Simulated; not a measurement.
**Property card for W**

W:
```
CELL_PARAMETERS angstrom
     -1.58118     1.58118     1.58118
      1.58118    -1.58118     1.58118
      1.58118     1.58118    -1.58118
ATOMIC_POSITIONS crystal
  W  0.00000 0.00000 0.00000
```

Space group Im-3m (No. 229), bcc (W type); conventional cell a = 3.162 Å, b = 3.162 Å, c = 3.162 Å, α = 90.00°, β = 90.00°, γ = 90.00°.

Method: DFT-r²SCAN+D4 with PAW potentials. Structure relaxed to zero pressure with the same functional. Other levels are named where they apply.

Cell and energy:

- Volume per atom: 15.81 Å³
- Density: 19.31 g/cm³

Electronic structure:

* **Electronic character**: metallic (no gap)
* **Density of states at the Fermi level**: 0.36 states/eV per atom (mean over ±0.08 eV)

Mechanics:

Bulk modulus (Birch–Murnaghan fit): 324 GPa
Pressure derivative B′: 4.3
Elastic constants (relaxed ions, GPa): C11 = 563, C12 = 205, C44 = 154
Mechanical stability: stable (all eigenvalues of C positive)
Hill bulk and shear moduli: 325 and 164 GPa
Young's modulus: 420 GPa
Poisson's ratio: 0.28
Debye temperature from the elastic constants: 385 K

Measured values beside these (the calculation is for a static lattice, so differences also hold thermal and zero-point effects unless the basis says static lattice):

| quantity | measured | r²SCAN+D4 | basis and source |
|---|---|---|---|
| a (Å) | 3.160 | 3.162 | static lattice; 0 K; static lattice: zero-point anharmonic expansion removed; as given in Daniel Mejia-Rodriguez, S. B. Trickey, Physical review. B. (2018), arXiv:1807.09216 |
| B₀ (GPa) | 312 | 324 | static lattice; 0 K; zero-point energy and finite temperature contributions removed; as given in Vázquez-Parga, Fernández-Martínez, Viñes, J. Chem. Theory Comput. (2023), doi:10.1021/acs.jctc.3c00612 |
| C11 (GPa) | 533 | 563 | 0 K or low temperature; 0 K; extrapolated to 0 K; zero-point effects included; as given in Rui Wang, Xiaoxiao Ma, Linfeng Zhang et al., Physical Review Materials (2022), arXiv:2209.12322 |
| C12 (GPa) | 205 | 205 | 0 K or low temperature; 0 K; extrapolated to 0 K; zero-point effects included; as given in Rui Wang, Xiaoxiao Ma, Linfeng Zhang et al., Physical Review Materials (2022), arXiv:2209.12322 |
| C44 (GPa) | 163 | 154 | 0 K or low temperature; 0 K; extrapolated to 0 K; zero-point effects included; as given in Rui Wang, Xiaoxiao Ma, Linfeng Zhang et al., Physical Review Materials (2022), arXiv:2209.12322 |

Symmetry was held in the r²SCAN+D4 relaxation. The run is not spin-polarised. The pairwise dispersion correction was not fitted to metals. As this level gives no gap, shear constants depend on the k-mesh and smearing (Fermi–Dirac, 0.1 eV here). Spin–orbit coupling is left out wherever it is not named.

Potentials: the later of the program's two PAW sets.
